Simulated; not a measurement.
CoP in space group Pnma (No. 62; Co on 4c, P on 4c), PBEsol in a plane-wave PAW code, all energies at zero smearing, with the estimated change up to a 700 eV cutoff added, with one set of potentials and settings (totals compare only within such a set). Cell of 8 atoms (4 Co, 4 P): -23337.899 eV.

```tsv
element	reference phase	E (eV/atom)
Co	P6_3/mmc, 2 atoms in the cell, spin-polarised	-5092.9959
P	Cmce, 4 atoms in the cell	-740.0371
```

Formation energy per atom, worked out: (-23337.899 − 4×(-5092.9959) − 4×(-740.0371))/8 = -0.721 eV/atom (-70 kJ per mol of atoms), at 0 K, without zero-point energy or fitted corrections.

Measured, for comparison: ΔH_f (eV/atom) -0.65 [room temperature; 298 K; as given in Amanda Wang, Ryan Kingsbury, Matthew McDermott et al., Scientific Reports (2021), doi:10.1038/s41598-021-94550-5] against -0.72. The calculation is for a static lattice.

The workflow started from a Materials Project entry (that database holds measured and hypothetical structures alike); the Crystallography Open Database files this formula in space group No. 62, but the cells were not matched. Whether it is the stable phase at ambient conditions was not checked. The PBEsol relaxation kept the symmetry of its start; its stability against distortions is not shown here. No spin polarisation was allowed. The references are the lowest solids computed at this level, not always the standard phases.

Potentials: the later of the program's two PAW sets.
